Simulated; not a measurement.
# SiHCl3: Born-Oppenheimer dynamics

Aim: follow SiHCl3 for 30 steps at constant energy (300 K) and see how far bonds stretch and how energy moves between motion and potential.

Method: revPBE/6-31G* with D3(BJ) with three-body dispersion; program: unnamed code, Gaussian basis.

## (1) Structure used throughout

An earlier r2SCAN-D4/def2-SVP relaxation fixed the geometry.

5 atoms, charge 0, spin multiplicity 1.

Atoms are counted from 1 here; the program's logs count them from 0.

Bond lengths: Si1–H2 1.475 Å, Si1–Cl3 2.049 Å, Si1–Cl4 2.049 Å, Si1–Cl5 2.049 Å. Angles: H2–Si1–Cl3 109.7°, H2–Si1–Cl4 109.6°, H2–Si1–Cl5 109.7°, Cl3–Si1–Cl4 109.3°, Cl3–Si1–Cl5 109.3°, Cl4–Si1–Cl5 109.3°.

## (2) The run

File in.yaml:

```yaml
crystal:
  periodic: [false, false, false]
  atoms:
    - {symbol: Si, position_ang: [0.000795, -0.001355, 0.118548]}
    - {symbol: H, position_ang: [0.008140, -0.015821, 1.593191]}
    - {symbol: Cl, position_ang: [1.927012, 0.010484, -0.580868]}
    - {symbol: Cl, position_ang: [-0.971739, 1.674424, -0.548481]}
    - {symbol: Cl, position_ang: [-0.964218, -1.667732, -0.582390]}
basis:
  gaussian: {orbitals: "6-31G*"}
hamiltonian: {xc: {name: revPBE}, dispersion: d3bjatm}
md: {timestep: 1 fs, n_steps: 30, ensemble: nve, temperature: 300, initial_velocities: maxwell_boltzmann, seed: 951}
scf: {omitted_lower_state_checks: [starts]}
```

The run is started by

```bash
$ dft run in.yaml --threads 2 --pin off --events-out ev --progress --plain --max-ram 4352MiB
```

Output:

```text
Functional definition: revPBE
  name "revPBE"
  cite "Zhang & Yang, Phys. Rev. Lett. 80, 890 (1998) doi:10.1103/PhysRevLett.80.890"
  cite "Perdew, Burke & Ernzerhof, Phys. Rev. Lett. 77, 3865 (1996) doi:10.1103/PhysRevLett.77.3865"
  parameter kappa = 1.245
  parameter beta = 0.06672455060314922
  exchange = pbe_x(kappa = kappa, mu = beta*pi^2/3)
  correlation = pbe_c(beta = beta)
these checks for a lower state are left out or cut short: starts
927 factors; their error is unknown
mean field evaluation 1: about -45454.6270 eV, gradient 1.5e1 eV
mean field evaluation 2: about -45454.6137 eV, gradient 1.7e1 eV
mean field evaluation 4: about -45455.3058 eV, gradient 7.5e-1 eV
mean field evaluation 8: about -45455.2553 eV, gradient 1.1e-1 eV
mean field -45455.25531945 eV, -1670.4498223111 hartree, gradient 3.9e-5 eV, S^2 0.000000; 0 other end points of the search recorded, 0 dependent functions left out
the calculation of the forces begins
reference -45455.25535687 eV, -1670.4498236862 hartree; 33, 33 occupied and 45, 45 virtual orbitals, 927 factors
md step     0: t =     0.00 fs  T =   300.0 K  F+E_penalty+E_count = -45455.66051239 eV  E_kin = 0.116334 eV  conserved = -45455.54417839 eV  (22 SCF iters)
these checks for a lower state are left out or cut short: starts, cluster_reference, orbital_swaps, neighbouring_geometries, increment
927 factors; their error is unknown
mean field evaluation 16: about -45455.3023 eV, gradient 4.4e-1 eV
mean field -45455.25108363 eV, -1670.4496666476 hartree, gradient 9.9e-6 eV, S^2 0.000000; 0 other end points of the search recorded, 0 dependent functions left out
the calculation of the forces begins
reference -45455.25112108 eV, -1670.4496680237 hartree; 33, 33 occupied and 45, 45 virtual orbitals, 927 factors
md step     1: t =     1.00 fs  T =   290.2 K  F+E_penalty+E_count = -45455.65654633 eV  E_kin = 0.112528 eV  conserved = -45455.54401842 eV  (29 SCF iters, 3 dispersion substeps)
these checks for a lower state are left out or cut short: starts, cluster_reference, orbital_swaps, neighbouring_geometries, increment
927 factors; their error is unknown
mean field -45455.24498254 eV, -1670.4494424366 hartree, gradient 9.9e-6 eV, S^2 0.000000; 0 other end points of the search recorded, 0 dependent functions left out
the calculation of the forces begins
reference -45455.24502001 eV, -1670.4494438138 hartree; 33, 33 occupied and 45, 45 virtual orbitals, 927 factors
md step     2: t =     2.00 fs  T =   275.3 K  F+E_penalty+E_count = -45455.65059030 eV  E_kin = 0.106771 eV  conserved = -45455.54381891 eV  (29 SCF iters, 3 dispersion substeps)
[... from here on, the SCF cycles and remarks between the steps are left out ...]
md step     3: t =     3.00 fs  T =   262.8 K  F+E_penalty+E_count = -45455.64565699 eV  E_kin = 0.101916 eV  conserved = -45455.54374060 eV  (29 SCF iters, 3 dispersion substeps)
md step     4: t =     4.00 fs  T =   255.5 K  F+E_penalty+E_count = -45455.64293339 eV  E_kin = 0.099093 eV  conserved = -45455.54384077 eV  (29 SCF iters, 3 dispersion substeps)
md step     5: t =     5.00 fs  T =   249.9 K  F+E_penalty+E_count = -45455.64092929 eV  E_kin = 0.096912 eV  conserved = -45455.54401694 eV  (29 SCF iters, 3 dispersion substeps)
md step     6: t =     6.00 fs  T =   239.5 K  F+E_penalty+E_count = -45455.63698168 eV  E_kin = 0.092870 eV  conserved = -45455.54411139 eV  (29 SCF iters, 3 dispersion substeps)
md step     7: t =     7.00 fs  T =   220.6 K  F+E_penalty+E_count = -45455.62960335 eV  E_kin = 0.085550 eV  conserved = -45455.54405348 eV  (29 SCF iters, 3 dispersion substeps)
md step     8: t =     8.00 fs  T =   195.3 K  F+E_penalty+E_count = -45455.61961235 eV  E_kin = 0.075724 eV  conserved = -45455.54388856 eV  (29 SCF iters, 3 dispersion substeps)
md step     9: t =     9.00 fs  T =   169.6 K  F+E_penalty+E_count = -45455.60949701 eV  E_kin = 0.065778 eV  conserved = -45455.54371910 eV  (29 SCF iters, 3 dispersion substeps)
md step    10: t =    10.00 fs  T =   150.2 K  F+E_penalty+E_count = -45455.60186133 eV  E_kin = 0.058228 eV  conserved = -45455.54363361 eV  (21 SCF iters, 3 dispersion substeps)
md step    11: t =    11.00 fs  T =   140.2 K  F+E_penalty+E_count = -45455.59803321 eV  E_kin = 0.054364 eV  conserved = -45455.54366934 eV  (22 SCF iters, 3 dispersion substeps)
md step    12: t =    12.00 fs  T =   138.4 K  F+E_penalty+E_count = -45455.59746150 eV  E_kin = 0.053658 eV  conserved = -45455.54380381 eV  (29 SCF iters, 3 dispersion substeps)
md step    13: t =    13.00 fs  T =   139.6 K  F+E_penalty+E_count = -45455.59808625 eV  E_kin = 0.054127 eV  conserved = -45455.54395903 eV  (29 SCF iters, 3 dispersion substeps)
md step    14: t =    14.00 fs  T =   138.1 K  F+E_penalty+E_count = -45455.59757336 eV  E_kin = 0.053543 eV  conserved = -45455.54403081 eV  (29 SCF iters, 3 dispersion substeps)
md step    15: t =    15.00 fs  T =   131.4 K  F+E_penalty+E_count = -45455.59490447 eV  E_kin = 0.050950 eV  conserved = -45455.54395448 eV  (12 SCF iters, 3 dispersion substeps)
md step    16: t =    16.00 fs  T =   122.6 K  F+E_penalty+E_count = -45455.59131369 eV  E_kin = 0.047541 eV  conserved = -45455.54377295 eV  (29 SCF iters, 3 dispersion substeps)
md step    17: t =    17.00 fs  T =   118.5 K  F+E_penalty+E_count = -45455.58956926 eV  E_kin = 0.045935 eV  conserved = -45455.54363454 eV  (29 SCF iters, 3 dispersion substeps)
md step    18: t =    18.00 fs  T =   124.0 K  F+E_penalty+E_count = -45455.59174365 eV  E_kin = 0.048075 eV  conserved = -45455.54366857 eV  (29 SCF iters, 3 dispersion substeps)
md step    19: t =    19.00 fs  T =   137.8 K  F+E_penalty+E_count = -45455.59730668 eV  E_kin = 0.053450 eV  conserved = -45455.54385692 eV  (29 SCF iters, 3 dispersion substeps)
md step    20: t =    20.00 fs  T =   153.1 K  F+E_penalty+E_count = -45455.60340999 eV  E_kin = 0.059361 eV  conserved = -45455.54404876 eV  (29 SCF iters, 3 dispersion substeps)
md step    21: t =    21.00 fs  T =   162.5 K  F+E_penalty+E_count = -45455.60710435 eV  E_kin = 0.062995 eV  conserved = -45455.54410947 eV  (29 SCF iters, 3 dispersion substeps)
md step    22: t =    22.00 fs  T =   163.4 K  F+E_penalty+E_count = -45455.60738315 eV  E_kin = 0.063362 eV  conserved = -45455.54402104 eV  (29 SCF iters, 3 dispersion substeps)
md step    23: t =    23.00 fs  T =   159.0 K  F+E_penalty+E_count = -45455.60552187 eV  E_kin = 0.061658 eV  conserved = -45455.54386367 eV  (29 SCF iters, 3 dispersion substeps)
md step    24: t =    24.00 fs  T =   155.1 K  F+E_penalty+E_count = -45455.60390248 eV  E_kin = 0.060162 eV  conserved = -45455.54374002 eV  (12 SCF iters, 3 dispersion substeps)
md step    25: t =    25.00 fs  T =   156.5 K  F+E_penalty+E_count = -45455.60442207 eV  E_kin = 0.060703 eV  conserved = -45455.54371918 eV  (29 SCF iters, 3 dispersion substeps)
md step    26: t =    26.00 fs  T =   164.0 K  F+E_penalty+E_count = -45455.60739456 eV  E_kin = 0.063581 eV  conserved = -45455.54381333 eV  (29 SCF iters, 3 dispersion substeps)
md step    27: t =    27.00 fs  T =   173.8 K  F+E_penalty+E_count = -45455.61135796 eV  E_kin = 0.067384 eV  conserved = -45455.54397440 eV  (29 SCF iters, 3 dispersion substeps)
md step    28: t =    28.00 fs  T =   179.8 K  F+E_penalty+E_count = -45455.61384523 eV  E_kin = 0.069737 eV  conserved = -45455.54410816 eV  (29 SCF iters, 3 dispersion substeps)
md step    29: t =    29.00 fs  T =   177.3 K  F+E_penalty+E_count = -45455.61286675 eV  E_kin = 0.068750 eV  conserved = -45455.54411627 eV  (29 SCF iters, 3 dispersion substeps)
these checks for a lower state are left out or cut short: starts, cluster_reference, orbital_swaps, neighbouring_geometries, increment
927 factors; their error is unknown
mean field evaluation 224: about -45455.2069 eV, gradient 2.5e-5 eV
mean field -45455.20688208 eV, -1670.4480422705 hartree, gradient 9.7e-6 eV, S^2 0.000000; 0 other end points of the search recorded, 0 dependent functions left out
the calculation of the forces begins
reference -45455.20691967 eV, -1670.4480436519 hartree; 33, 33 occupied and 45, 45 virtual orbitals, 927 factors
these checks for a lower state are left out or cut short: starts
927 factors; their error is unknown
mean field -45455.20688208 eV, -1670.4480422705 hartree, gradient 9.7e-6 eV, S^2 0.000000; 0 other end points of the search recorded, 0 dependent functions left out
the calculation of the forces begins
reference -45455.20691967 eV, -1670.4480436519 hartree; 33, 33 occupied and 45, 45 virtual orbitals, 927 factors
md step    30: t =    30.00 fs  T =   166.1 K  F+E_penalty+E_count = -45455.60839175 eV  E_kin = 0.064421 eV  conserved = -45455.54397055 eV  (12 SCF iters, 3 dispersion substeps)
Total energy: -45455.60842934 eV, -1670.4627988602 hartree
Atom 0 at    -0.031477     0.037680     0.162131 Å, force     0.384740    -0.385019    -1.049281 eV/Å
Atom 1 at     0.009340    -0.009335     1.625462 Å, force    -0.086740     0.097529     0.361928 eV/Å
Atom 2 at     1.906524    -0.052026    -0.600552 Å, force    -0.149469     0.280457     0.251060 eV/Å
Atom 3 at    -0.992326     1.730441    -0.549440 Å, force     0.084355    -0.229757     0.206511 eV/Å
Atom 4 at    -0.897609    -1.692348    -0.597192 Å, force    -0.232886     0.236789     0.229782 eV/Å
Dipole moment:    -0.052627     0.057261     0.289153 e Å
Checks for a lower state left out: starts
```

Run time: 40 s. Hardware: 2 threads of Arm Neoverse V1, shared host.

## (3) Frames and traces

Every 2 steps, with energies from the start:

```csv
time (fs),T (K),potential (meV),conserved (meV),Si1–Cl3 (Å)
0.0,300,0.0,0.00,2.049
2.0,275,9.9,0.36,2.038
4.0,256,17.6,0.34,2.028
6.0,239,23.5,0.07,2.019
8.0,195,40.9,0.29,2.013
10.0,150,58.7,0.54,2.008
12.0,138,63.1,0.37,2.007
14.0,138,62.9,0.15,2.009
16.0,123,69.2,0.40,2.014
18.0,124,68.8,0.51,2.021
20.0,153,57.1,0.13,2.029
22.0,163,53.1,0.16,2.039
24.0,155,56.6,0.44,2.050
26.0,164,53.1,0.36,2.062
28.0,180,46.7,0.07,2.073
30.0,166,52.1,0.21,2.085
```

Positions (Å) and forces (eV/Å) at 30.0 fs:

```xyz
5

Si   -0.031    0.038    0.162    0.385   -0.385   -1.049
H     0.009   -0.009    1.625   -0.087    0.098    0.362
Cl    1.907   -0.052   -0.601   -0.149    0.280    0.251
Cl   -0.992    1.730   -0.549    0.084   -0.230    0.207
Cl   -0.898   -1.692   -0.597   -0.233    0.237    0.230
```

## (4) What came out

| quantity | value |
| --- | --- |
| length | 30 steps of 1.0 fs |
| temperature, first and last frame | 300, 166 K |
| temperature, second half | mean 153 K, from 118 to 180 K |
| swing of the potential | 71 meV |
| largest change of the conserved energy | 0.54 meV |
| range of Si1–Cl3 | 2.007 to 2.085 Å |

In words: The temperature starts at 300 K and ranges from 118 to 300 K; in so small a system it swings widely. The conserved energy moves by 0.54 meV, 0.8 % of the potential's swing, so the step is short enough for this stretch. Si1–Cl3 swings most, by 0.08 Å; no bond breaks. A run of 30 fs gives no averages.
